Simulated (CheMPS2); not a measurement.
# DMRG/STO-6G (ground state) run of triplet C2H4

Wanted: a single-point energy of triplet C2H4. 

The results are computed with CheMPS2 1.8.12.

2 further runs of the same task are left out: 2 set aside as unsound or not needed.

**Experimental background.**

Ethylene is a planar molecule of D₂h symmetry, its two CH₂ groups joined by a σ and a π bond, and the spin–spin couplings map this framework. They were measured by ¹³C NMR on gaseous, doubly enriched ¹³C₂H₄ at room temperature and extrapolated to zero density. The one-bond couplings are ¹J(C,C) = 67.92 ± 0.02 Hz and ¹J(C,H) = 156.03 ± 0.02 Hz, and ²J(C,H) is −2.55 Hz [1]. Between protons the coupling is 2.53 Hz within a CH₂ group, 11.81 Hz cis and 19.18 Hz trans across the double bond, each ± 0.02 Hz [1]. The absolute shieldings of the isolated molecule, referenced to external liquid TMS, are 64.367 ± 0.003 ppm for ¹³C and 25.462 ± 0.002 ppm for ¹H [1].

The molecular symmetry divides the vibrations into infrared-active and infrared-inactive sets. Gas-phase fundamentals quoted from earlier work include the active modes ν₇ (CH₂ wag) at 949.3, ν₁₂ (CH₂ scissoring) at 1443.5, ν₁₁ (CH stretch) at 2988.7 and ν₉ (CH stretch) at 3105.5 cm⁻¹, and the inactive ν₈ at 943 and ν₃ (scissoring) at 1342 cm⁻¹ [4]. Anharmonicity is decisive for the CH stretches, whose harmonic wavenumbers lie higher by roughly 150 cm⁻¹.

Condensed surroundings move these bands unevenly. For ethylene held in a type I clathrate hydrate at 6 K, tentative assignments put ν₇ at 949.54, a component of ν₁₂ at 1434.79, ν₁₁ at 2974.33 and ν₉ at 3090.16 cm⁻¹ [4]. The wag is thus almost unmoved, while the CH stretches fall by 14–15 cm⁻¹. Bands tentatively given to ν₈ (937.25), ν₄ (1023.79), ν₆ (1222.66) and ν₃ (1338.13 cm⁻¹) also appear there [4], presumably because the water cage lowers the symmetry. Ethylene formed by adding hydrogen atoms to C₂H₂ ice at 10 K shows ν₇ at 956 and ν₁₂ at 1437 cm⁻¹ in reflection–absorption spectra [3]; the wag is here about 7 cm⁻¹ above its gas value.

Ethylene gas flowing in argon over activated carbon gave bands at 950, 1420, 2970 and 3129 cm⁻¹ [5]. The first agrees with ν₇. The others lie 19–24 cm⁻¹ from the nearest infrared-active gas-phase fundamentals listed here, possibly because they mark maxima of rotational envelopes, and are doubtful as band origins.

The π electrons give rise to the first strong absorption in the vacuum ultraviolet. At 1 mbar, ethylene gas shows a doublet with peaks at 172.8 and 174.1 nm [6], or 7.1–7.2 eV. The peaks stand on a continuum, and added argon shifts them to the red [6]. They fall where the π→3s Rydberg transition is known to begin, overlapping the broad π→π* band, so neither is a vertical π→π* energy.

Although it has no dipole moment, the neutral molecule binds a positron: resonant annihilation in low-pressure gas gives a binding energy of 20 ± 10 meV, the wide error bar reflecting additional uncertainties in the measurement [2].

Sources

[1] "Gas-Phase Studies of NMR Shielding and Indirect Spin–Spin Coupling in 13C-Enriched Ethane and Ethylene" (2024, doi:10.3390/molecules29184460)
[2] "Effect of chlorination on positron binding to hydrocarbons: experiment and theory" (2021, arXiv:2104.05338)
[3] "Formation of complex molecules in translucent clouds: Acetaldehyde, vinyl alcohol, ketene, and ethanol via nonenergetic processing of C2H2 ice" (2020, arXiv:2002.06971)
[4] "Infrared spectroscopy of clathrate hydrates for planetary science: the ethylene case" (2021, arXiv:2104.07107)
[5] "Ethylene Elimination Using Activated Carbons Obtained from Baru (Dipteryx alata vog.) Waste and Impregnated with Copper Oxide" (2024, doi:10.3390/molecules29122717)
[6] "Absorption spectroscopy of xenon and ethylene-noble gas mixtures at high pressure: Towards Bose-Einstein condensation of vacuum ultraviolet photons" (2016, arXiv:1608.00502)

The runs below aren't set against these values.

## 1. The structure to begin with

The species is C2H4 (6 atoms), meant as a triplet with charge 0. SMILES of the parent species: `C=C`. Geometry: relaxed at PBE0-D4/def2-TZVP. That shape belongs to the parent species and isn't relaxed for this state.

Bond lengths: C1–C2 1.323 Å, C1–H3 1.085 Å, C1–H4 1.085 Å, C2–H5 1.085 Å, C2–H6 1.085 Å. Angles: C1–C2–H5 121.7°, C1–C2–H6 121.7°, C2–C1–H3 121.7°, C2–C1–H4 121.7°, H5–C2–H6 116.7°, H3–C1–H4 116.7°.

## 2. The energy at DMRG/STO-6G (ground state)

The input, integrals.py:

```python
from pyscf import ao2mo, gto, mcscf, mp, scf
from pyscf.tools import fcidump

mol = gto.M(atom="""
C     -0.087440    -0.639940    -0.142820
C      0.087490     0.639940     0.142810
H      0.031980    -1.412740     0.608940
H     -0.357440    -0.969100    -1.140500
H     -0.032090     1.412740    -0.608910
H      0.357510     0.969090     1.140480
""", basis="sto-6g", spin=2, verbose=4, max_memory=2000)
print("nao                            = %d" % (mol.nao))
mf = scf.ROHF(mol)
mf.conv_tol = 1e-10
mf.max_cycle = 200
mf.kernel()
if not mf.converged:
    mf = mf.newton().run(mf.mo_coeff, mf.mo_occ)
print("E(HF)                          = %.10f" % (mf.e_tot))
occ_no, mo = mcscf.addons.make_natural_orbitals(mp.MP2(mf.to_uhf(), frozen=2).run())
mf.mo_coeff = mo
cas = mcscf.CASCI(mf, 12, 12)
h1, ecore = cas.get_h1eff()
fcidump.from_integrals("FCIDUMP", h1, cas.get_h2eff(), 12, 12, nuc=ecore, ms=2)
ci = mcscf.CASCI(mf, 12, (7, 5))
ci.fix_spin_(ss=2)
ci.fcisolver.conv_tol = 1e-10
ci.fcisolver.max_cycle = 200
ci.kernel()
print("FCI energy                     = %.10f" % (ci.e_tot))
```

The input, dmrg.input:

```
FCIDUMP = FCIDUMP
GROUP = 0
MULTIPLICITY = 3
NELECTRONS = 12
IRREP = 0
EXCITATION = 0
SWEEP_STATES = 25, 50, 100, 100
SWEEP_ENERGY_CONV = 1e-04, 1e-04, 1e-04, 1e-06
SWEEP_MAX_SWEEPS = 6, 6, 6, 6
SWEEP_NOISE_PREFAC = 0.5, 0.5, 0.5, 0.0
SWEEP_DVDSON_RTOL = 1e-04, 1e-04, 1e-04, 1e-05
NOCC = 0
NACT = 12
NVIR = 0
MOLCAS_FIEDLER = TRUE
PRINT_CORR = TRUE
TMP_FOLDER = .
```

Run with:

```bash
$ python integrals.py && chemps2 --file=dmrg.input
```

The program printed:

```text
$ python integrals.py

[INPUT] verbose = 4
[INPUT] num. atoms = 6
[INPUT] num. electrons = 16
[INPUT] charge = 0
[INPUT] spin (= nelec alpha-beta = 2S) = 2
[INPUT] symmetry False subgroup None
[INPUT] Mole.unit = angstrom
[INPUT] Symbol           X                Y                Z      unit          X                Y                Z       unit  Magmom
[INPUT]  1 C     -0.087440000000  -0.639940000000  -0.142820000000 AA   -0.165237652332  -1.209311336154  -0.269890685110 Bohr   0.0
[INPUT]  2 C      0.087490000000   0.639940000000   0.142810000000 AA    0.165332138638   1.209311336154   0.269871787849 Bohr   0.0
[INPUT]  3 H      0.031980000000  -1.412740000000   0.608940000000 AA    0.060433441464  -2.669691685218   1.150729826293 Bohr   0.0
[INPUT]  4 H     -0.357440000000  -0.969100000000  -1.140500000000 AA   -0.675463705965  -1.831333587316  -2.155232645066 Bohr   0.0
[INPUT]  5 H     -0.032090000000   1.412740000000  -0.608910000000 AA   -0.060641311337   2.669691685218  -1.150673134509 Bohr   0.0
[INPUT]  6 H      0.357510000000   0.969090000000   1.140480000000 AA    0.675595986793   1.831314690055   2.155194850544 Bohr   0.0

nuclear repulsion = 33.4864174548247
number of shells = 10
number of NR pGTOs = 84
number of NR cGTOs = 14
basis = sto-6g
ecp = {}
CPU time:         0.53
nao                            = 14

******** <class 'pyscf.scf.rohf.ROHF'> ********
method = ROHF
initial guess = minao
damping factor = 0
level_shift factor = 0
DIIS = <class 'pyscf.scf.diis.CDIIS'>
diis_start_cycle = 1
diis_space = 8
diis_damp = 0
SCF conv_tol = 1e-10
SCF conv_tol_grad = None
SCF max_cycles = 200
direct_scf = True
direct_scf_tol = 1e-13
[... 19 lines left out ...]
converged SCF energy = -77.691569115061
[... 32 lines left out ...]
FCI energy                     = -77.7993129637
[... 86 lines left out ...]
***     Minimum energy           = -77.7604700256929
[... 8 lines left out ...]
***     Maximum discarded weight = 8.98834039078719e-05
[... 13 lines left out ...]
***     Minimum energy           = -77.797256977393
[... 7 lines left out ...]
***     Maximum discarded weight = 8.0178987449465e-05
[... 14 lines left out ...]
***     Maximum discarded weight = 9.01263830630284e-06
[... 13 lines left out ...]
***     Minimum energy           = -77.7985590117902
[... 7 lines left out ...]
***     Maximum discarded weight = 4.66378539769528e-05
[... 14 lines left out ...]
***     Maximum discarded weight = 1.67972236727816e-06
[... 13 lines left out ...]
***     Minimum energy           = -77.7992661488418
[... 7 lines left out ...]
***     Maximum discarded weight = 1.2789537043115e-05
[... 14 lines left out ...]
***     Maximum discarded weight = 1.27759874152322e-05
[... 14 lines left out ...]
***     Maximum discarded weight during the last sweep     = 1.27896565409431e-05
[... 61 lines left out ...]
   Columns 1 to 8

    0.020156    0.001298    0.002198    0.001518    0.001384   -0.003730    0.003479   -0.009969
    0.001298    0.028673    0.003909    0.003343    0.004111   -0.001279    0.000968   -0.015318
    0.002198    0.003909    0.028585    0.003163    0.003949   -0.000921    0.000861   -0.006692
[... 8 lines of this table left out ...]
   -0.007468   -0.002486   -0.012909   -0.001691   -0.001690    0.001821   -0.001824    0.001833

   Columns 9 to 12

   -0.002431   -0.004256   -0.002178   -0.007468
   -0.005455   -0.013413   -0.004350   -0.002486
   -0.006379   -0.012400   -0.003364   -0.012909
[... 8 lines of this table left out ...]
    0.001138    0.001826    0.001301    0.020150

--------------------------------------------------------
Singlet diradical correlation function = < d_i,up d_j,down > + < d_i,down d_j,up > - < d_i,up > * < d_j,down > - < d_i,down > * < d_j,up >
Hamiltonian index order is used!

   Columns 1 to 8

   -0.000101    0.001105    0.002023    0.001341    0.001322   -0.002662   -0.002646    0.003792
    0.001105   -0.000208    0.003644    0.003134    0.003939   -0.000792   -0.000352    0.006064
    0.002023    0.003644   -0.000130    0.002971    0.003754   -0.000551   -0.000397    0.001992
[... 8 lines of this table left out ...]
    0.001326    0.000656    0.003400    0.000535    0.000892   -0.001394   -0.001379    0.001669

   Columns 9 to 12

    0.000775    0.001471    0.000635    0.001326
    0.002105    0.004816    0.001486    0.000656
    0.002406    0.004256    0.001276    0.003400
[... 8 lines of this table left out ...]
    0.001020    0.001629    0.001093   -0.000041

--------------------------------------------------------
Two-orbital mutual information = 0.5 * ( s1(i) + s1(j) - s2(i,j) ) * ( 1 - delta(i,j) )
Hamiltonian index order is used!

   Columns 1 to 8

    0           0.001309    0.004432    0.001919    0.001879    0.008910    0.008906    0.013392
    0.001309    0           0.006683    0.005333    0.007267    0.002309    0.002436    0.023086
    0.004432    0.006683    0           0.005345    0.007110    0.001110    0.001126    0.007672
[... 8 lines of this table left out ...]
    0.009279    0.002378    0.019853    0.001617    0.001414    0.003667    0.003671    0.003202

   Columns 9 to 12

    0.002243    0.004019    0.002134    0.009279
    0.005873    0.020028    0.004712    0.002378
    0.007632    0.017796    0.003490    0.019853
[... 8 lines of this table left out ...]
    0.001784    0.002628    0.001628    0

--------------------------------------------------------
```

It took 29 s on 1 thread of Arm Neoverse V2, shared host; peak memory 0.25 GiB.

## 3. Results

Level: DMRG/STO-6G (ground state), 2 core orbitals frozen.

```
    quantity         value
total energy  -77.79927 Eh
```
